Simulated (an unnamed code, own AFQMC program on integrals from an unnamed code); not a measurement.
# BSiH (singlet): AFQMC on the coupled-cluster ladder at distance Si1–B2 = 2.039 Å, 6-31G, part 2 of 4

unnamed code, Gaussian basis, and an in-house AFQMC program on its integrals; all values are calculated; 6-31G, frozen cores. Earlier steps stand in the parts before.

## 14. Phaseless AFQMC, single-determinant trial on RHF

It reads the integrals that the CCSD(T) run on this determinant wrote.

Launch:

```sh
> afqmc ham --method phaseless --trial hf --walkers 4000 --populations 20 --least-time 40 --time-step 0.005 --steps-per-block 20 --equilibration-blocks 112 --max-blocks 4000 --target-error 0.0008500000000000001 --factor-cut 1e-05 --seed 6815 --taylor-order 6
```

What it wrote:

```text
orbitals 18  electrons 4 4  factors 106 of 298
reference energy -313.89529032 Eh
CCSD correlation -0.12400781 Eh in 16 cycles, weight of the determinant in the CISD state 0.8235
energy of the start -313.895290 Eh
 block  time / (1/Eh)  mean weight  energy / Eh
     1     0.100  1.0004  -313.907392
     2     0.200  1.0003  -313.918126
     3     0.300  1.0006  -313.927450
     4     0.400  1.0005  -313.935859
     5     0.500  1.0004  -313.942709
     6     0.600  1.0004  -313.949729
     7     0.700  1.0003  -313.955395
     8     0.800  1.0004  -313.960913
     9     0.900  1.0004  -313.966542
    10     1.000  1.0003  -313.970963
    13     1.300  1.0002  -313.980695
    19     1.900  1.0000  -313.994357
    25     2.500  1.0000  -314.003516
    31     3.100  1.0000  -314.007419
    37     3.700  1.0002  -314.013535
    43     4.300  1.0000  -314.017289
    49     4.900  1.0002  -314.017832
    55     5.500  1.0000  -314.021048
    61     6.100  1.0002  -314.020024
    67     6.700  1.0002  -314.026330
    73     7.300  1.0001  -314.024294
    79     7.900  0.9999  -314.022514
    85     8.500  0.9998  -314.021366
    91     9.100  0.9999  -314.024076
    97     9.700  0.9999  -314.021386
   103    10.300  1.0000  -314.025509
   109    10.900  1.0000  -314.024650
   115    11.500  1.0002  -314.030849
   121    12.100  1.0001  -314.023043
   127    12.700  1.0002  -314.022885
   133    13.300  0.9999  -314.029935
   139    13.900  1.0000  -314.028700
   145    14.500  1.0001  -314.026452
   151    15.100  0.9998  -314.025295
   157    15.700  1.0001  -314.027630
   163    16.300  0.9998  -314.024349
   169    16.900  0.9999  -314.028281
   175    17.500  1.0000  -314.029238
   181    18.100  0.9999  -314.032838
   187    18.700  0.9999  -314.028355
   193    19.300  1.0000  -314.029853
   199    19.900  0.9998  -314.028106
   205    20.500  1.0000  -314.030481
   211    21.100  0.9999  -314.031517
   217    21.700  1.0001  -314.028477
   223    22.300  1.0000  -314.023557
   229    22.900  1.0001  -314.024306
   235    23.500  0.9999  -314.022223
   241    24.100  1.0000  -314.020625
   247    24.700  1.0002  -314.027289
error from the spread of 20 populations
energy -314.027472 +/- 0.000739 Eh
```

Hardware: 1 × NVIDIA H100 80GB HBM3 with 2 threads of AMD EPYC 7R13 (Zen 3), shared host.

Energy -8545.1228 ± 0.0201 eV. Caveats: constraint bias not in the error.

## 15. Free-projection AFQMC, CISD trial on RHF

It reads the integrals that the CCSD(T) run on this determinant wrote.

Launch:

```sh
> afqmc ham --method free --trial cisd --walkers 4000 --time-step 0.03 --max-blocks 4000 --target-error 0.00034 --factor-cut 1e-05 --seed 1413 --times 0,0.3,0.6,1.2,1.8,2.4,3.6,4.8,6 --taylor-order 8
```

What it wrote:

```text
orbitals 18  electrons 4 4  factors 106 of 298
reference energy -313.89529032 Eh
CCSD correlation -0.12400781 Eh in 16 cycles, weight of the determinant in the CISD state 0.8235
repeat  energy at the last time / Eh  error
    10  -314.027479  0.000276
    20  -314.027660  0.000188
    30  -314.027565  0.000158
time / (1/Eh)  energy / Eh  error  mean overlap
  0.00  -314.019262  0.000042  1.2142
  0.30  -314.021947  0.000051  1.2139
  0.60  -314.023583  0.000053  1.2160
  1.20  -314.025371  0.000057  1.2201
  1.80  -314.026258  0.000058  1.2239
  2.40  -314.026868  0.000071  1.2277
  3.60  -314.027470  0.000089  1.2430
  4.80  -314.027659  0.000140  1.2589
  6.00  -314.027594  0.000156  1.2786
energy -314.027594 +/- 0.000156 Eh
```

Energy -8545.1261 ± 0.0042 eV. Caveats: remainder of the start not in the error.

## 16. Phaseless AFQMC, CISD trial on RHF (settings varied)

It reads the integrals that the CCSD(T) run on this determinant wrote.

Launch:

```sh
> afqmc ham --method phaseless --trial cisd --walkers 80 --populations 1 --least-time 40 --time-step 0.005 --steps-per-block 25 --equilibration-blocks 48 --max-blocks 320 --target-error 0.00068 --factor-cut 1e-05 --seed 395 --release-times 0.2,0.4 --release-step 0.05 --release-every 8 --taylor-order 8
```

What it wrote:

```text
orbitals 18  electrons 4 4  factors 106 of 298
reference energy -313.89529032 Eh
CCSD correlation -0.12400781 Eh in 16 cycles, weight of the determinant in the CISD state 0.8235
energy of the start -314.019307 Eh
 block  time / (1/Eh)  mean weight  energy / Eh
     1     0.125  0.9991  -314.018533
     2     0.250  0.9999  -314.018251
     3     0.375  1.0004  -314.018184
     4     0.500  1.0003  -314.018141
     5     0.625  1.0005  -314.017929
     6     0.750  1.0004  -314.017719
     7     0.875  1.0008  -314.017689
     8     1.000  0.9994  -314.018121
     9     1.125  0.9991  -314.018347
    10     1.250  1.0003  -314.019087
    19     2.375  0.9998  -314.023088
    28     3.500  1.0003  -314.023871
    37     4.625  1.0016  -314.029544
    46     5.750  1.0001  -314.023902
    55     6.875  1.0009  -314.027858
    64     8.000  1.0014  -314.025982
    73     9.125  1.0001  -314.024080
    82    10.250  0.9996  -314.030258
    91    11.375  0.9993  -314.028160
   100    12.500  1.0009  -314.027684
   109    13.625  0.9996  -314.024214
   118    14.750  0.9981  -314.024721
   127    15.875  0.9986  -314.029929
   136    17.000  0.9998  -314.031487
   145    18.125  1.0002  -314.037295
   154    19.250  1.0006  -314.025810
   163    20.375  1.0005  -314.031212
   172    21.500  0.9986  -314.026296
   181    22.625  1.0008  -314.027932
   190    23.750  0.9990  -314.031514
   199    24.875  0.9997  -314.029246
   208    26.000  1.0007  -314.029836
   217    27.125  1.0030  -314.027423
   226    28.250  1.0019  -314.027890
   235    29.375  0.9994  -314.029905
   244    30.500  1.0001  -314.020594
   253    31.625  1.0005  -314.022377
   262    32.750  1.0000  -314.028454
   271    33.875  0.9994  -314.029385
   280    35.000  1.0021  -314.035773
   289    36.125  1.0003  -314.026196
   298    37.250  0.9993  -314.028516
   307    38.375  1.0009  -314.028007
   316    39.500  1.0009  -314.025279
   325    40.625  1.0005  -314.026967
   334    41.750  1.0023  -314.022502
   343    42.875  1.0006  -314.028956
   352    44.000  1.0012  -314.024466
   361    45.125  0.9994  -314.033390
blocks merged  error / Eh  count
     1  0.000229  320
     2  0.000275  160
     4  0.000322  80
     8  0.000375  40
    16  0.000435  20
    32  0.000481  10
released: time / (1/Eh)  energy / Eh  error  mean overlap
  0.20  -314.027328  0.000663  1.0063
  0.40  -314.027285  0.000727  1.0125
energy -314.028063 +/- 0.000435 Eh
```

Energy -8545.1389 ± 0.0118 eV. Caveats: constraint bias not in the error.

## 17. Phaseless AFQMC, CID trial on RHF (settings varied)

It reads the integrals that the CCSD(T) run on this determinant wrote.

Launch:

```sh
> afqmc ham --method phaseless --trial cid --walkers 160 --populations 1 --least-time 40 --time-step 0.005 --steps-per-block 25 --equilibration-blocks 48 --max-blocks 160 --target-error 0.00068 --factor-cut 1e-05 --seed 8699 --taylor-order 8
```

What it wrote:

```text
orbitals 18  electrons 4 4  factors 106 of 298
reference energy -313.89529032 Eh
CCSD correlation -0.12400781 Eh in 16 cycles, weight of the determinant in the CISD state 0.8235
energy of the start -314.019434 Eh
 block  time / (1/Eh)  mean weight  energy / Eh
     1     0.125  1.0001  -314.017999
     2     0.250  0.9999  -314.017133
     3     0.375  0.9998  -314.016861
     4     0.500  0.9999  -314.016439
     5     0.625  0.9998  -314.016867
     6     0.750  1.0002  -314.017401
     7     0.875  1.0000  -314.016921
     8     1.000  1.0003  -314.018045
     9     1.125  0.9997  -314.018495
    10     1.250  1.0006  -314.018752
    11     1.375  1.0000  -314.018416
    16     2.000  1.0004  -314.018043
    21     2.625  1.0002  -314.020738
    26     3.250  0.9994  -314.021942
    31     3.875  0.9996  -314.022039
    36     4.500  0.9990  -314.023403
    41     5.125  1.0001  -314.023540
    46     5.750  1.0003  -314.024233
    51     6.375  0.9993  -314.023849
    56     7.000  0.9997  -314.023990
    61     7.625  0.9998  -314.025887
    66     8.250  1.0004  -314.023434
    71     8.875  0.9990  -314.024493
    76     9.500  0.9999  -314.024612
    81    10.125  1.0000  -314.024633
    86    10.750  0.9992  -314.023449
    91    11.375  1.0011  -314.027175
    96    12.000  0.9995  -314.026437
   101    12.625  1.0000  -314.023844
   106    13.250  1.0005  -314.022836
   111    13.875  0.9998  -314.028402
   116    14.500  1.0008  -314.029313
   121    15.125  1.0007  -314.025960
   126    15.750  1.0001  -314.026596
   131    16.375  1.0003  -314.027028
   136    17.000  0.9998  -314.026756
   141    17.625  0.9998  -314.030210
   146    18.250  0.9997  -314.027533
   151    18.875  0.9972  -314.029193
   156    19.500  0.9990  -314.031914
   161    20.125  0.9995  -314.028066
   166    20.750  0.9998  -314.031928
   171    21.375  1.0003  -314.029604
   176    22.000  0.9990  -314.027905
   181    22.625  1.0002  -314.036164
   186    23.250  1.0002  -314.034000
   191    23.875  0.9989  -314.033394
   196    24.500  1.0001  -314.035440
   201    25.125  0.9999  -314.026351
   206    25.750  0.9995  -314.027786
blocks merged  error / Eh  count
     1  0.000295  160
     2  0.000372  80
     4  0.000456  40
     8  0.000593  20
    16  0.000766  10
energy -314.027418 +/- 0.000593 Eh
```

Energy -8545.1214 ± 0.0161 eV. The run doesn't count as converged. Caveats: constraint bias not in the error; error not settled; halves of the run differ. The error still grows with block length (0.0124 to 0.0208 eV), so the bar may be too small.

## 18. UHF

File in.yaml:

```yaml
crystal:
  periodic: [false, false, false]
  atoms:
    - {symbol: Si, position_ang: [0.000000, 0.000000, 0.174230]}
    - {symbol: B, position_ang: [0.000000, 0.000000, -1.864326]}
    - {symbol: H, position_ang: [0.000000, 0.000000, 1.690095]}
basis:
  gaussian: {orbitals: 6-31G}
magnetization: {spin_polarized: true, initial_magnetization: 0}
hamiltonian: {xc: hf}
output: {orbitals: {seedname: orbitals}}
```

Launch:

```sh
> dft run in.yaml --threads 1 --pin off --events-out ev --progress --plain --max-ram 16896MiB --backend cuda --devices 0, --max-vram 18GiB
```

What it wrote, cut to the lines that bear on the results:

```text
Functional definition: HF
  name "HF"
  cite "Fock, Z. Phys. 61, 126 (1930) doi:10.1007/BF01340294"
  parent pbe
[...]
298 factors; integrals over basis functions are off by at most 1.9e-4 eV
[...]
mean field -8542.48650082 eV, -313.9305885997 hartree, gradient 2.0e-6 eV, S^2 1.785010; 12 other end points of the search recorded, 0 dependent functions left out
reference -8542.48650082 eV, -313.9305885997 hartree; 10, 10 occupied and 14, 14 virtual orbitals, 298 factors
Total energy: -8542.48650082 eV, -313.9305885997 hartree
```

It took 4.5 s on 1 × NVIDIA H100 80GB HBM3 with 1 thread of AMD EPYC 7R13 (Zen 3), shared host; peak host memory 1.5 GiB.

From the report: ⟨S²⟩ of the determinant 1.785 (pure singlet: 0.00). The determinant is far from a pure spin state, so its energy mixes those of several spin states (harmless only where they are near-degenerate, as at dissociation).

## 19. CCSD(T) on UHF

in.yaml, as its differences from that of step 18:

```diff
@@ -9,3 +9,2 @@
 magnetization: {spin_polarized: true, initial_magnetization: 0}
-hamiltonian: {xc: hf}
-output: {orbitals: {seedname: orbitals}}
+correlation: {method: ccsd_t, electrons: outside_noble_gas, hamiltonian_folder: ham}
```

Launched as before.

What it wrote:

```text
Functional definition: HF
  name "HF"
  cite "Fock, Z. Phys. 61, 126 (1930) doi:10.1007/BF01340294"
  parent pbe
  exchange = exact_x
  correlation = 0
298 factors; integrals over basis functions are off by at most 1.9e-4 eV
mean field evaluation 1: about -8541.0574 eV, gradient 4.8e0 eV
mean field evaluation 2: about -8541.0854 eV, gradient 4.9e0 eV
mean field evaluation 4: about -8541.4913 eV, gradient 9.5e-1 eV
mean field evaluation 8: about -8541.5259 eV, gradient 3.9e-2 eV
mean field evaluation 16: about -8541.6639 eV, gradient 8.7e-1 eV
mean field evaluation 32: about -8542.3594 eV, gradient 4.7e-1 eV
mean field evaluation 64: about -8541.5278 eV, gradient 1.9e-2 eV
mean field evaluation 96: about -8541.5260 eV, gradient 8.0e-3 eV
mean field evaluation 128: about -8542.3425 eV, gradient 2.0e-6 eV
mean field evaluation 160: about -8542.3999 eV, gradient 6.8e-2 eV
mean field evaluation 192: about -8542.1636 eV, gradient 1.1e0 eV
mean field evaluation 224: about -8542.3425 eV, gradient 3.5e-5 eV
mean field evaluation 256: about -8541.0836 eV, gradient 4.9e0 eV
mean field evaluation 288: about -8537.6927 eV, gradient 1.0e1 eV
mean field evaluation 320: about -8542.4000 eV, gradient 4.9e-2 eV
mean field evaluation 352: about -8542.4791 eV, gradient 3.2e-1 eV
mean field evaluation 384: about -8541.5116 eV, gradient 1.9e-1 eV
mean field evaluation 416: about -8542.2740 eV, gradient 5.9e-1 eV
mean field evaluation 448: about -8542.3425 eV, gradient 6.1e-4 eV
mean field evaluation 480: about -8541.5229 eV, gradient 1.3e-1 eV
mean field evaluation 512: about -8541.4109 eV, gradient 6.3e-1 eV
mean field evaluation 544: about -8542.3033 eV, gradient 5.4e-1 eV
mean field evaluation 576: about -8542.4003 eV, gradient 2.6e-3 eV
mean field evaluation 608: about -8541.4368 eV, gradient 1.1e0 eV
mean field evaluation 640: about -8541.2021 eV, gradient 4.5e-1 eV
mean field evaluation 672: about -8541.2656 eV, gradient 2.3e-1 eV
mean field evaluation 704: about -8541.2457 eV, gradient 1.7e-1 eV
mean field evaluation 736: about -8540.9060 eV, gradient 1.5e0 eV
mean field evaluation 768: about -8541.2852 eV, gradient 3.6e-1 eV
mean field evaluation 800: about -8541.2830 eV, gradient 3.5e-1 eV
mean field evaluation 832: about -8542.2158 eV, gradient 1.8e0 eV
mean field evaluation 864: about -8541.5225 eV, gradient 1.2e-1 eV
mean field evaluation 896: about -8537.8716 eV, gradient 4.9e-1 eV
mean field evaluation 928: about -8539.6998 eV, gradient 7.7e-2 eV
mean field evaluation 960: about -8537.2244 eV, gradient 8.5e0 eV
mean field evaluation 992: about -8541.1669 eV, gradient 1.1e0 eV
mean field evaluation 1024: about -8541.2805 eV, gradient 3.3e-1 eV
mean field evaluation 1056: about -8541.2821 eV, gradient 3.4e-1 eV
mean field evaluation 1088: about -8541.2191 eV, gradient 5.5e-1 eV
mean field evaluation 1120: about -8541.2308 eV, gradient 3.5e-1 eV
mean field evaluation 1152: about -8542.3484 eV, gradient 2.7e-1 eV
mean field evaluation 1184: about -8542.3488 eV, gradient 2.7e-1 eV
mean field -8542.48650082 eV, -313.9305885997 hartree, gradient 2.0e-6 eV, S^2 1.785010; 24 other end points of the search recorded, 0 dependent functions left out
determinant -8542.48650082 eV, -313.9305885997 hartree, with singles and doubles -8544.97603389 eV, -314.0220772526 hartree
determinant -8542.40078020 eV, -313.9274384250 hartree, with singles and doubles -8545.51122410 eV, -314.0417451300 hartree
determinant -8542.40035019 eV, -313.9274226226 hartree, with singles and doubles -8545.51910645 eV, -314.0420348010 hartree
determinant -8542.34250178 eV, -313.9252967328 hartree, with singles and doubles -8545.55488851 eV, -314.0433497675 hartree
determinant -8541.96312260 eV, -313.9113548050 hartree, with singles and doubles -8545.25413443 eV, -314.0322972590 hartree
determinant -8541.90228980 eV, -313.9091192409 hartree, with singles and doubles -8544.97895630 eV, -314.0221846492 hartree
determinant -8541.52782368 eV, -313.8953578648 hartree, with singles and doubles -8544.89972751 eV, -314.0192730451 hartree
determinant -8541.52598565 eV, -313.8952903185 hartree, with singles and doubles -8544.89989713 eV, -314.0192792785 hartree
determinant -8540.04713777 eV, -313.8409436613 hartree, with singles and doubles -8542.60186754 eV, -313.9348282486 hartree
determinant -8539.70009372 eV, -313.8281900276 hartree, with singles and doubles -8543.01569105 eV, -313.9500359821 hartree
determinant -8539.01235776 eV, -313.8029161973 hartree, with singles and doubles -8541.56799167 eV, -313.8968340112 hartree
determinant -8542.48650082 eV, -313.9305885997 hartree, with singles and doubles -8545.00797746 eV, -314.0232511573 hartree
determinant -8542.40078020 eV, -313.9274384250 hartree, with singles and doubles -8545.61130307 eV, -314.0454229643 hartree
determinant -8542.40035019 eV, -313.9274226226 hartree, with singles and doubles -8545.61083950 eV, -314.0454059286 hartree
determinant -8542.34250178 eV, -313.9252967328 hartree, with singles and doubles -8545.61511897 eV, -314.0455631961 hartree
determinant -8541.96312260 eV, -313.9113548050 hartree, with singles and doubles -8545.50224725 eV, -314.0414152370 hartree
6 core orbitals not correlated: weight in the atoms' cores, before any rotation towards them, 1.000 or more for the frozen orbitals, at most 0.000 for the correlated occupied ones
reference -8542.34250178 eV, -313.9252967328 hartree; 4, 4 occupied and 14, 14 virtual orbitals, 298 factors
second order -2.16188648 eV of doubles, -0.00000000 eV of singles
cycle   1  -3.27261708 eV  change    1.1e-7 eV  update   1.4e-6
perturbative correction -0.22852059 eV, -0.0083979766 hartree
WARN: the results are in doubt because among natural orbitals full CI differs from the method by +0.673 eV
Total energy: -8545.84363945 eV, -314.0539611687 hartree
In doubt: among natural orbitals full CI differs from the method by +0.673 eV
```

It took 25 s on 1 × NVIDIA H100 80GB HBM3 with 1 thread of AMD EPYC 7R13 (Zen 3), shared host; peak host memory 1.5 GiB.

From the report: ⟨S²⟩ of the determinant 1.000 (pure singlet: 0.00); correlation -3.5011 eV; T1 0.030; largest double amplitude 0.39. The determinant is far from a pure spin state, so its energy mixes those of several spin states (harmless only where they are near-degenerate, as at dissociation). The program marks this result as in doubt; its last lines say why.

This run also writes the integrals to the folder ham.

## 20. Full CI in the symmetry of the determinant

File in.yaml:

```yaml
crystal:
  periodic: [false, false, false]
  atoms:
    - {symbol: Si, position_ang: [0.000000, 0.000000, 0.174230]}
    - {symbol: B, position_ang: [0.000000, 0.000000, -1.864326]}
    - {symbol: H, position_ang: [0.000000, 0.000000, 1.690095]}
basis:
  gaussian: {orbitals: 6-31G, occupation: {up: {"A1": 7, "B1": 1, "B2": 2}, down: {"A1": 7, "B1": 2, "B2": 1}}}
correlation: {method: fci, electrons: outside_noble_gas}
```

Same command.

What it wrote:

```text
Functional definition: HF
  name "HF"
  cite "Fock, Z. Phys. 61, 126 (1930) doi:10.1007/BF01340294"
  parent pbe
  exchange = exact_x
  correlation = 0
499 factors; integrals over basis functions are off by at most 1.1e-7 eV
Error: restricted determinants cannot hold 1 alpha and 2 beta electrons in irrep 1 (counted from 0)
```

Wall time 1.4 s (1 × NVIDIA H100 80GB HBM3 with 1 thread of AMD EPYC 7R13 (Zen 3), shared host); peak host memory 1.5 GiB.

The run was refused; it gives no energy for the table.

[end of part 2 of 4]
